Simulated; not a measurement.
# BN− (doublet): trial inputs and their diagnosis

3 inputs are run for BN− (doublet) as typed; the log has to tell whether the result can be used and what must change.

Method: the settings change from run to run; program: unnamed code, Gaussian basis.

18 further runs of the same task are left out: 9 that didn't finish, 9 set aside as unsound or not needed.

**1. What is computed**

The geometry is a PBE0/def2-TZVPD stationary point (not a proven minimum) of the parent state, kept for this charge and spin.

2 atoms, charge -1, spin multiplicity 2.

Atoms are counted from 1 here; the program's logs count them from 0.

Bond lengths: B1–N2 1.412 Å.

**2. Try 1**

Contents of in.yaml:

```yaml
crystal:
  periodic: [false, false, false]
  atoms:
    - {symbol: B, position_ang: [0.000000, 0.000000, 0.000000]}
    - {symbol: N, position_ang: [0.000000, 0.000000, 1.412300]}
basis:
  gaussian: {orbitals: def2-SVP}
total_charge: -1
magnetization: {spin_polarized: false, initial_magnetization: 2}
correlation: {method: fic_nevpt4_sd, electrons: all, active_space: {window: {electrons: 5, orbitals: 6}, states: [{multiplicity: 2, weights: [1, 1]}, {multiplicity: 4, weights: [1]}]}}
scf: {lower_state_search: off}
```

On the command line:

```
> dft run in.yaml --threads 1 --pin off --events-out ev --progress --plain --max-ram 2393MiB
```

Standard output:

```text
Error: a molecule whose nuclei and cores have a total charge of 12 cannot have a net charge of -1 together with 2 unpaired electrons
```

Run time: 0.06 s. Hardware: 1 thread of AMD EPYC, shared host.

Diagnosis: The run was refused. The number of unpaired electrons doesn't fit the electron count. Cure: make charge and initial_magnetization agree.

**3. Try 2**

Contents of in.yaml:

```yaml
crystal:
  periodic: [false, false, false]
  atoms:
    - {symbol: B, position_ang: [0.000000, 0.000000, 0.000000]}
    - {symbol: N, position_ang: [0.000000, 0.000000, 1.412300]}
basis:
  gaussian: {orbitals: 6-31G}
total_charge: -1
magnetization: {spin_polarized: false, initial_magnetization: 1}
correlation: {method: fic_mrcisd_q, electrons: outside_noble_gas, active_space: {window: {electrons: 1, orbitals: 1}}}
```

Same command.

Standard output:

```text
Functional definition: HF
  name "HF"
  cite "Fock, Z. Phys. 61, 126 (1930) doi:10.1007/BF01340294"
  parent pbe
  exchange = exact_x
  correlation = 0
258 factors; integrals over basis functions are off by at most 1.2e-4 eV
mean field evaluation 1: about -2147.6334 eV, gradient 1.0e1 eV
mean field evaluation 2: about -2147.6393 eV, gradient 1.0e1 eV
mean field evaluation 4: about -2148.1930 eV, gradient 2.0e0 eV
mean field evaluation 8: about -2148.0312 eV, gradient 2.2e0 eV
mean field evaluation 16: about -2148.4410 eV, gradient 1.9e-4 eV
mean field evaluation 32: about -2144.1156 eV, gradient 2.6e1 eV
mean field evaluation 64: about -2148.6011 eV, gradient 5.2e0 eV
mean field evaluation 96: about -2142.2649 eV, gradient 1.2e-2 eV
mean field -2148.82899095 eV, -78.9680088889 hartree, gradient 6.3e-6 eV, S^2 0.750000; 11 other end points of the search recorded, 0 dependent functions left out
reference -2148.82899095 eV, -78.9680088889 hartree; 7, 6 occupied and 11, 12 virtual orbitals, 258 factors
state -2148.82899095 eV, -78.9680088889 hartree
contracted CI cycle   1: correlation 0.00000000 eV, 0.0000000000 hartree, residual 1.54e1 eV
contracted CI cycle   2: correlation -3.65285870 eV, -0.1342400811 hartree, residual 2.82e0 eV
contracted CI cycle   3: correlation -3.86311083 eV, -0.1419667045 hartree, residual 9.75e-1 eV
contracted CI cycle   4: correlation -3.88421895 eV, -0.1427424136 hartree, residual 2.84e-1 eV
contracted CI cycle   5: correlation -3.88631876 eV, -0.1428195803 hartree, residual 8.42e-2 eV
contracted CI cycle   6: correlation -3.88649518 eV, -0.1428260636 hartree, residual 2.26e-2 eV
contracted CI cycle   7: correlation -3.88651019 eV, -0.1428266150 hartree, residual 8.36e-3 eV
contracted CI cycle   8: correlation -3.88651240 eV, -0.1428266964 hartree, residual 3.69e-3 eV
contracted CI cycle   9: correlation -3.88651279 eV, -0.1428267107 hartree, residual 1.50e-3 eV
contracted CI cycle  10: correlation -3.88651286 eV, -0.1428267131 hartree, residual 6.11e-4 eV
state -2148.82899095 eV, -78.9680088889 hartree; corrected -2153.07205162 eV, -79.1239384924 hartree
state -2148.44104695 eV, -78.9537522097 hartree
contracted CI cycle   1: correlation 0.00000000 eV, 0.0000000000 hartree, residual 1.77e1 eV
contracted CI cycle   2: correlation -4.59507626 eV, -0.1688659377 hartree, residual 3.84e0 eV
contracted CI cycle   3: correlation -4.97261493 eV, -0.1827402283 hartree, residual 1.53e0 eV
contracted CI cycle   4: correlation -5.02828728 eV, -0.1847861493 hartree, residual 6.76e-1 eV
contracted CI cycle   5: correlation -5.04187725 eV, -0.1852855715 hartree, residual 2.60e-1 eV
contracted CI cycle   6: correlation -5.04383451 eV, -0.1853574994 hartree, residual 8.37e-2 eV
contracted CI cycle   7: correlation -5.04407945 eV, -0.1853665007 hartree, residual 4.13e-2 eV
contracted CI cycle   8: correlation -5.04414464 eV, -0.1853688964 hartree, residual 2.31e-2 eV
contracted CI cycle   9: correlation -5.04415954 eV, -0.1853694441 hartree, residual 8.18e-3 eV
contracted CI cycle  10: correlation -5.04416114 eV, -0.1853695029 hartree, residual 2.63e-3 eV
contracted CI cycle  11: correlation -5.04416128 eV, -0.1853695079 hartree, residual 7.23e-4 eV
contracted CI cycle  12: correlation -5.04416129 eV, -0.1853695083 hartree, residual 2.56e-4 eV
state -2148.44104695 eV, -78.9537522097 hartree; corrected -2154.14743411 eV, -79.1634580701 hartree
state -2148.44104695 eV, -78.9537522097 hartree; corrected -2154.14743411 eV, -79.1634580701 hartree
the orbitals are reached from a further start. From the first start the search ends at -2148.82899095 eV, -78.9680088889 hartree
WARN: the results are in doubt because another end's mean lies 0.388 eV lower, and its corrected mean 1.075 eV higher
Total energy: -2154.14743411 eV, -79.1634580701 hartree
In doubt: another end's mean lies 0.388 eV lower, and its corrected mean 1.075 eV higher
```

Wall time 2.6 s (1 thread of AMD EPYC, shared host).

The program accepted this input and the run converged. From the report: 1 determinant; active occupations 1.00. Mind the lines of doubt at the end of the log.

**4. Try 3**

Contents of in.yaml:

```yaml
crystal:
  periodic: [false, false, false]
  atoms:
    - {symbol: B, position_ang: [0.000000, 0.000000, 0.000000]}
    - {symbol: N, position_ang: [0.000000, 0.000000, 1.412300]}
basis:
  gaussian: {orbitals: "6-31G*"}
total_charge: -1
magnetization: {spin_polarized: false, initial_magnetization: 1}
correlation: {method: fic_mrcisd_q, electrons: outside_noble_gas, active_space: {window: {electrons: 3, orbitals: 3}, states: [{multiplicity: 2, irrep: 12, weights: [1]}]}}
```

Launched as before.

Standard output:

```text
Functional definition: HF
  name "HF"
  cite "Fock, Z. Phys. 61, 126 (1930) doi:10.1007/BF01340294"
  parent pbe
  exchange = exact_x
  correlation = 0
486 factors; integrals over basis functions are off by at most 1.7e-7 eV
mean field evaluation 1: about -2148.2123 eV, gradient 1.1e1 eV
mean field evaluation 2: about -2148.2141 eV, gradient 1.1e1 eV
mean field evaluation 4: about -2148.7789 eV, gradient 1.6e0 eV
mean field evaluation 8: about -2148.5532 eV, gradient 4.0e0 eV
mean field evaluation 16: about -2149.0289 eV, gradient 2.5e-4 eV
mean field evaluation 32: about -2145.3001 eV, gradient 2.4e1 eV
mean field evaluation 64: about -2149.3654 eV, gradient 5.2e0 eV
mean field evaluation 96: about -2142.7519 eV, gradient 2.6e-2 eV
mean field -2149.56913484 eV, -78.9952086750 hartree, gradient 2.6e-6 eV, S^2 0.750000; 11 other end points of the search recorded, 0 dependent functions left out
reference -2149.56913484 eV, -78.9952086750 hartree; 7, 6 occupied and 23, 24 virtual orbitals, 486 factors
Error: the irrep 12 is not accepted for these orbitals, which take A1, B1, B2, A2, or 1 to 4
```

Run time: 2.3 s. Hardware: 1 thread of AMD EPYC, shared host.

**Diagnosis.** The run stopped with an error. The symmetry label isn't in the molecule's group. To mend it, name an irrep that the log lists.

**5. Summary**

```
try                     level                ended                                                            cause    time
  1  NEVPT4(SD)(5,6)/def2-SVP              refused  the number of unpaired electrons doesn't fit the electron count  0.06 s
  2       MRCISD+Q(1,1)/6-31G            converged                                                                    2.6 s
  3      MRCISD+Q(3,3)/6-31G*  stopped by an error                 the symmetry label isn't in the molecule's group   2.3 s
```

1 refused, 1 converged, 1 stopped by an error.
